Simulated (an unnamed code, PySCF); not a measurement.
Species: propane, C3H8, net charge 0, singlet state. SMILES: CCC
Coordinates optimised at B3LYP-D3(BJ)/def2-TZVP (unnamed code):
```xyz
11

C     -0.0014    -0.0033     0.5859
C      0.0027     1.2725    -0.2521
C     -0.0014    -1.2696    -0.2666
H     -0.8774    -0.0057     1.2413
H      0.8715    -0.0085     1.2455
H      0.0026     2.1656     0.3757
H     -0.0044    -2.1698     0.3510
H      0.8856     1.3165    -0.8947
H     -0.8771     1.3193    -0.8989
H     -0.8813    -1.3061    -0.9138
H      0.8814    -1.3090    -0.9097
```

BP86/def2-SVP beside other levels, property by property. Set-up: non-relativistic; atomisation electronic, to ground-state atoms; LANL2DZ all-electron up to Ne; spin-orbit terms left out; no dispersion term unless named; UHF or UKS for open shells; valence correlation only; 6-31G* and kin with 6d, 5d where marked. Basis-set limits of correlation are two-point, X^-3; Hartree-Fock from the larger set. [CCSD(T)-MP2]/basis is that difference in the basis named. First-principles rows: single points at B3LYP-D3(BJ) geometries (unnamed code), with unscaled harmonic terms from B3LYP/6-31G* at its own minima, enthalpies of formation by atomisation with measured atoms.

Measured values: Active Thermochemical Tables 1.112 (ions: stationary electron), as tabulated in the package chemicals; Active Thermochemical Tables 1.112 (ions: stationary electron), as tabulated in the package chemicals; G2/97 table in ASE (Curtiss et al.); they hold spin-orbit and core effects, anharmonicity. Coupled cluster (unnamed code) is a level with limits of its own, used here on species with T1 under 0.025 (0.045 for open shells) and stable references: RI-MP2/CBS(cc-pVTZ,cc-pVQZ)+[CCSD(T)-MP2]/cc-pVTZ.

```csv
property,BP86/def2-SVP (PySCF),HF/6-31G* (unnamed code),B3LYP/LANL2DZ (unnamed code),B2PLYP-D3(BJ)/def2-TZVPD (unnamed code + dftd3),to compare with
enthalpy of formation at 298 K (kcal/mol),-49.8,207.9,-4.5,-13.9,-24.9 measured
"C-H bond dissociation enthalpy at 298 K, to [CH2]CC + H atom (kcal/mol)",100.3,76.5,99.9,99.3,102.3 coupled cluster
atomisation energy (kcal/mol),1032.7,775.0,987.4,996.8,1007.0 coupled cluster
"C-H bond dissociation enthalpy at 298 K, to C[CH]C + H atom (kcal/mol)",95.1,73.6,95.8,95.5,98.6 measured
"C-C bond dissociation enthalpy at 298 K, to [CH2]C (C2H5) + [CH3] (CH3) (kcal/mol)",87.5,60.6,80.3,85.8,88.9 measured
```

As the rows show:
- enthalpy of formation at 298 K: BP86/def2-SVP lies 24.9 kcal/mol below the measured value.
- C-H bond dissociation enthalpy at 298 K, to [CH2]CC + H atom: BP86/def2-SVP lies 2.0 kcal/mol below coupled cluster.
- atomisation energy: BP86/def2-SVP lies 25.7 kcal/mol above coupled cluster.
- C-H bond dissociation enthalpy at 298 K, to C[CH]C + H atom: BP86/def2-SVP lies 3.5 kcal/mol below the measured value.
- C-C bond dissociation enthalpy at 298 K, to [CH2]C (C2H5) + [CH3] (CH3): BP86/def2-SVP lies 1.4 kcal/mol below the measured value.

The properties are those with a value to compare with, at most eight drawn at random. No case is left out for the size of its miss. Left out are saddle points of the reference geometry, anions that the best level run finds unbound, excited spin states, species near biochemistry, cases with under five habitual levels, runs that failed or whose electronic state is in doubt, and table entries that another table contradicts.
